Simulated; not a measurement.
# CHNa (triplet): one geometry, many settings at scale of all distances = 1.963, part 2 of 2

Gaussian basis; the settings change from run to run.

### 7 HF (UHF)/cc-pVDZ

in.yaml reads:

```yaml
crystal:
  periodic: [false, false, false]
  atoms:
    - {symbol: C, position_ang: [0.000000, 0.000000, 0.712053]}
    - {symbol: Na, position_ang: [0.000000, 0.000000, -3.587349]}
    - {symbol: H, position_ang: [0.000000, 0.000000, 2.875296]}
basis:
  gaussian: {orbitals: cc-pVDZ}
magnetization: {spin_polarized: true, initial_magnetization: 2}
hamiltonian: {xc: hf}
output: {forces: true, orbitals: {seedname: orbitals}}
```

Command:

```console
> dft run in.yaml --threads 1 --pin off --events-out ev --progress --plain --max-ram 2393MiB
```

Standard output (excerpt; [...] marks lines left out):

```text
Functional definition: HF
  name "HF"
  cite "Fock, Z. Phys. 61, 126 (1930) doi:10.1007/BF01340294"
  parent pbe
[...]
342 factors; integrals over basis functions are off by at most 2.1e-3 eV
[...]
mean field -5443.38411822 eV, -200.0406766862 hartree, gradient 3.7e-6 eV, S^2 2.851689; 16 other end points of the search recorded, 0 dependent functions left out
[...]
reference -5443.38411822 eV, -200.0406766862 hartree; 10, 8 occupied and 27, 29 virtual orbitals, 342 factors
Total energy: -5443.38411822 eV, -200.0406766862 hartree
Atom 0 at     0.000000     0.000000     0.712053 Å, force    -0.000000     0.000000     0.349500 eV/Å
Atom 1 at     0.000000     0.000000    -3.587349 Å, force     0.000000    -0.000000    -0.043998 eV/Å
Atom 2 at     0.000000     0.000000     2.875296 Å, force     0.000000    -0.000000    -0.305502 eV/Å
Dipole moment:    -0.000000    -0.000000     0.146159 e Å
```

It took 1 s on 1 thread of Arm Neoverse V2, shared host.

From the report: ⟨S²⟩ of the determinant 2.852 (pure triplet: 2.00). The determinant of HF (⟨S²⟩ 2.85) is far from a pure spin state, so its energy mixes those of several spin states; that is harmless only where they are near-degenerate.

### 8 MRCISD+Q(relaxed)(4,3)/cc-pVDZ

in.yaml reads:

```yaml
crystal:
  periodic: [false, false, false]
  atoms:
    - {symbol: C, position_ang: [0.000000, 0.000000, 0.712053]}
    - {symbol: Na, position_ang: [0.000000, 0.000000, -3.587349]}
    - {symbol: H, position_ang: [0.000000, 0.000000, 2.875296]}
basis:
  gaussian: {orbitals: cc-pVDZ}
magnetization: {spin_polarized: false, initial_magnetization: 2}
correlation: {method: fic_mrcisd_q_relaxed, electrons: outside_noble_gas, active_space: {window: {electrons: 4, orbitals: 3}, states: [{multiplicity: 3, weights: [1, 0.5]}]}}
scf: {lower_state_search: off}
```

Launched as before.

Standard output (excerpt; [...] marks lines left out):

```text
Functional definition: HF
  name "HF"
  cite "Fock, Z. Phys. 61, 126 (1930) doi:10.1007/BF01340294"
  parent pbe
[...]
647 factors; integrals over basis functions are off by at most 1.2e-7 eV
[...]
mean field -5441.57708934 eV, -199.9742695999 hartree, gradient 5.2e-6 eV, S^2 2.000000; 0 other end points of the search recorded, 0 dependent functions left out
reference -5441.57708934 eV, -199.9742695999 hartree; 10, 8 occupied and 27, 29 virtual orbitals, 647 factors
state -5441.40289512 eV, -199.9678680805 hartree
state -5438.94386710 eV, -199.8775004672 hartree
contracted CI cycle   1: correlation 0.00000000 eV, 0.0000000000 hartree, residual 1.24e1 eV
contracted CI cycle   2: correlation -3.50986677 eV, -0.1289852248 hartree, residual 3.47e0 eV
contracted CI cycle   3: correlation -3.95125946 eV, -0.1452061069 hartree, residual 1.85e0 eV
[...]
contracted CI cycle  15: correlation -4.17271150 eV, -0.1533443193 hartree, residual 1.65e-3 eV
contracted CI cycle  16: correlation -4.17271163 eV, -0.1533443241 hartree, residual 1.19e-3 eV
contracted CI cycle  17: correlation -4.17271169 eV, -0.1533443263 hartree, residual 9.04e-4 eV
contracted CI cycle  18: correlation -4.17271173 eV, -0.1533443276 hartree, residual 7.91e-4 eV
contracted CI cycle  19: correlation -4.17271176 eV, -0.1533443288 hartree, residual 6.75e-4 eV
contracted CI cycle  20: correlation -4.17271178 eV, -0.1533443295 hartree, residual 5.06e-4 eV
contracted CI cycle  21: correlation -4.17271179 eV, -0.1533443298 hartree, residual 1.99e-4 eV
contracted CI cycle  22: correlation -4.17271179 eV, -0.1533443298 hartree, residual 8.51e-5 eV
state -5438.94386710 eV, -199.8775004672 hartree; corrected -5444.21375487 eV, -200.0711652709 hartree
Total energy: -5445.68238814 eV, -200.1251365482 hartree
Checks for a lower state left out: stability, starts, cluster_reference, orbital_swaps, neighbouring_geometries, increment
```

Wall time 0.87 s (1 thread of Arm Neoverse V2, shared host).

From the report: 4 determinants; active occupations (of the averaged states) 1.67, 1.33, 1.00.

### 9 CCSDT on ROHF/6-31G

in.yaml reads:

```yaml
crystal:
  periodic: [false, false, false]
  atoms:
    - {symbol: C, position_ang: [0.000000, 0.000000, 0.712053]}
    - {symbol: Na, position_ang: [0.000000, 0.000000, -3.587349]}
    - {symbol: H, position_ang: [0.000000, 0.000000, 2.875296]}
basis:
  gaussian: {orbitals: 6-31G, point_charges: [{charge: 0.50, position_ang: [4.025, 0.499, 0.029]}]}
magnetization: {spin_polarized: false, initial_magnetization: 2}
correlation: {method: ccsdt, electrons: outside_noble_gas}
output: {forces: true}
```

The command is unchanged.

Standard output (excerpt; [...] marks lines left out):

```text
Functional definition: HF
  name "HF"
  cite "Fock, Z. Phys. 61, 126 (1930) doi:10.1007/BF01340294"
  parent pbe
[...]
482 factors; integrals over basis functions are off by at most 9.2e-8 eV
[...]
mean field -5441.04601245 eV, -199.9547528842 hartree, gradient 1.1e-7 eV, S^2 2.000000; 18 other end points of the search recorded, 0 dependent functions left out
[...]
determinant -5441.04601245 eV, -199.9547528842 hartree, with singles and doubles -5444.29148152 eV, -200.0740216726 hartree
determinant -5440.99169215 eV, -199.9527566499 hartree, with singles and doubles -5444.23317623 eV, -200.0718789926 hartree
determinant -5440.98616653 eV, -199.9525535872 hartree, with singles and doubles -5443.84017380 eV, -200.0574364198 hartree
determinant -5440.41791645 eV, -199.9316707818 hartree, with singles and doubles -5442.12431429 eV, -199.9943797460 hartree
[...]
unrestricted determinant -5442.88930497 eV, -200.0224926348 hartree, S^2 3.0040
6 core orbitals not correlated: weight in the atoms' cores, before any rotation towards them, 1.000 or more for the frozen orbitals, at most 0.000 for the correlated occupied ones
reference -5441.04601245 eV, -199.9547528842 hartree; 4, 2 occupied and 14, 16 virtual orbitals, 482 factors
second order -1.90742054 eV of doubles, -0.01246054 eV of singles
cycle   1  -2.52211534 eV  change   -6.0e-1 eV  update   1.2e-1
[...]
cycle   4  -3.35847871 eV  change    5.4e-9 eV  update   2.2e-8
[...]
Total energy: -5444.40449116 eV, -200.0781747002 hartree
Atom 0 at     0.000000     0.000000     0.712053 Å, force     0.006629     0.000822     1.435926 eV/Å
Atom 1 at     0.000000     0.000000    -3.587349 Å, force     0.028916     0.003585     0.015237 eV/Å
Atom 2 at     0.000000     0.000000     2.875296 Å, force     0.002994     0.000371    -1.428424 eV/Å
Dipole moment:    -0.374187    -0.046390    -0.257592 e Å
```

It took 6.5 s on 1 thread of Arm Neoverse V2, shared host.

From the report: correlation -3.3585 eV; T1 0.053; largest double amplitude 0.19.

### 10 CASCI(6,6)/cc-pVDZ

in.yaml reads:

```yaml
crystal:
  periodic: [false, false, false]
  atoms:
    - {symbol: C, position_ang: [0.000000, 0.000000, 0.712053]}
    - {symbol: Na, position_ang: [0.000000, 0.000000, -3.587349]}
    - {symbol: H, position_ang: [0.000000, 0.000000, 2.875296]}
basis:
  gaussian: {orbitals: cc-pVDZ}
magnetization: {spin_polarized: false, initial_magnetization: 2}
correlation: {active_space: {window: {electrons: 6, orbitals: 6}, fixed_orbitals: true, states: [{multiplicity: 3, weights: [1, 1, 1, 1]}, {multiplicity: 5, weights: [1]}]}}
output: {forces: true}
```

Same command.

Standard output (excerpt; [...] marks lines left out):

```text
Functional definition: HF
  name "HF"
  cite "Fock, Z. Phys. 61, 126 (1930) doi:10.1007/BF01340294"
  parent pbe
[...]
647 factors; integrals over basis functions are off by at most 1.2e-7 eV
[...]
mean field -5441.57708934 eV, -199.9742695999 hartree, gradient 5.2e-6 eV, S^2 2.000000; 9 other end points of the search recorded, 0 dependent functions left out
reference -5441.57708934 eV, -199.9742695999 hartree; 10, 8 occupied and 27, 29 virtual orbitals, 647 factors
state -5442.19358556 eV, -199.9969254182 hartree
state -5440.74045314 eV, -199.9435237867 hartree
state -5439.91798132 eV, -199.9132985048 hartree
state -5439.58912780 eV, -199.9012133609 hartree
state -5439.87227801 eV, -199.9116189390 hartree
[...]
Total energy: -5440.46268517 eV, -199.9333160019 hartree
Atom 0 at     0.000000     0.000000     0.712053 Å, force    -0.000000    -0.000000    -2.171961 eV/Å
Atom 1 at     0.000000     0.000000    -3.587349 Å, force    -0.000000    -0.000000     0.276385 eV/Å
Atom 2 at     0.000000     0.000000     2.875296 Å, force     0.000000     0.000000     1.895576 eV/Å
Dipole moment:     0.000000     0.000000    -7.266141 e Å
```

It took 1.1 s on 1 thread of Arm Neoverse V2, shared host.

From the report: 96 determinants; active occupations (of the averaged states) 1.99, 1.51, 1.20, 0.62, 0.41, 0.28.

### 11 All runs side by side

Where basis and cores are those of an earlier FCI/cc-pVDZ run (-5445.9592 eV), and the records show the same count of frozen orbitals and kind of state, the miss against it is given; a blank cell means that this couldn't be shown. † marks a result that the program doubts.

```
                                                  level         correlated  functions  energy (eV)  from FCI (meV)    time
                              NEVPT4(SD)(4,3)/cc-pVDZ †  outside noble gas         37   -5445.2960           663.2   2.5 s
                                   CCSD on ROHF/cc-pVDZ  outside noble gas         37   -5445.7285           230.7   1.5 s
                                   CCSD on ROHF/cc-pVDZ  outside noble gas         37   -5445.7284           230.8     4 s
         MRCISD+Q(6,5)/cc-pVDZ (mean of several states)  outside noble gas         37   -5445.4811                   3.8 s
                                   CCSD on ROHF/6-31G †  outside noble gas         24   -5444.2377                   2.1 s
                                       HF (UHF)/cc-pVDZ                            37   -5443.3841          2575.1     1 s
MRCISD+Q(relaxed)(4,3)/cc-pVDZ (mean of several states)  outside noble gas         37   -5445.6824                  0.87 s
            CCSDT on ROHF/6-31G (beside a point charge)  outside noble gas         24   -5444.4045                   6.5 s
            CASCI(6,6)/cc-pVDZ (mean of several states)                            37   -5440.4627                   1.1 s
```

### 12 Results

What follows sums up all 2 parts.

| quantity | value |
| --- | --- |
| runs | 9 |
| quickest | MRCISD+Q(relaxed)(4,3)/cc-pVDZ (mean of several states), 0.87 s |
| slowest | CCSDT on ROHF/6-31G (beside a point charge), 6.5 s |

**Reading.** Total energies in different bases, with other cores or another treatment of relativity can't be set against each other. CCSDT on ROHF/6-31G (beside a point charge) took 7 times as long as MRCISD+Q(relaxed)(4,3)/cc-pVDZ (mean of several states); the jobs differ in more than the method. Among the correlated runs with a miss given, it spans +231 to +663 meV. Hartree-Fock, CASSCF and CASCI lack dynamic correlation by design.
